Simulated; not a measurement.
## Cu3Pd, first-principles data

Cu$_{3}$Pd (Cu3Au type, space group No. 221), a = b = c = 3.6731 Å, α = β = γ = 90.00°.

Space group Pm-3m (No. 221), Cu3Au type; conventional cell a = 3.6731 Å, b = 3.6731 Å, c = 3.6731 Å, α = 90.00°, β = 90.00°, γ = 90.00°.

Method: the unnamed program at the r²SCAN level (PAW). Geometry: relaxed at this level of theory. Other levels are named where they apply.

### Cell and energy

```json
{
 "volume_per_atom": "12.39 Å³",
 "density": "9.95 g/cm³",
 "Formation energy from the elements (no fitted shifts)": "-0.10 eV/atom"
}
```

### Electronic structure

```json
{
  "electronic_character": "metallic (no gap)",
  "Density of states at the Fermi level": "0.46 states/eV per atom (mean over ±0.08 eV)",
  "Gap with spin–orbit coupling": "none (metallic)"
}
```

### Mechanics

```json
{
  "Bulk modulus (Birch–Murnaghan fit)": "1680 kbar",
  "Pressure derivative B′": "5.2",
  "Elastic constants (relaxed ions, GPa)": "C11 = 208, C12 = 148, C44 = 80.9",
  "mechanical_stability": "stable (all eigenvalues of C positive)",
  "hill_bulk_and_shear_moduli": "168 and 54.2 GPa",
  "Young's modulus": "147 GPa",
  "Poisson's ratio": "0.35",
  "debye_temperature_from_the_elastic_constants": "338 K"
}
```

### Phonons

```json
{
 "highest_zone_centre_frequency": "243 cm⁻¹",
 "zone_centre_stability": "no imaginary mode at Γ"
}
```

### Charges

```json
{
 "bader_charges": "Cu +0.13, Pd -0.40 e"
}
```

Measured values beside these (the calculation is for a static lattice, so differences also hold thermal and zero-point effects unless the basis says static lattice):

```tsv
quantity	measured	r²SCAN	basis and source
ΔH_f (eV/atom)	-0.08	-0.10	room temperature; 298 K; as given in Amanda Wang, Ryan Kingsbury, Matthew McDermott et al., Scientific Reports (2021), doi:10.1038/s41598-021-94550-5
```

The workflow started from an entry of the Crystallography Open Database (COD), which files this formula under 3 space groups. Whether it is the stable phase at ambient conditions was not checked. Symmetry was held in the r²SCAN relaxation. The run is not spin-polarised. As this level gives no gap, shear constants depend on the k-mesh and smearing (Fermi–Dirac, 0.1 eV here). As this level gives no gap, phonon frequencies hold no LO–TO term and depend on the k-mesh and smearing (Fermi–Dirac, 0.1 eV here). The references are the lowest solids computed at this level, not always the standard phases. Spin–orbit coupling is left out wherever it is not named.

Potentials: the later of the program's two PAW sets.
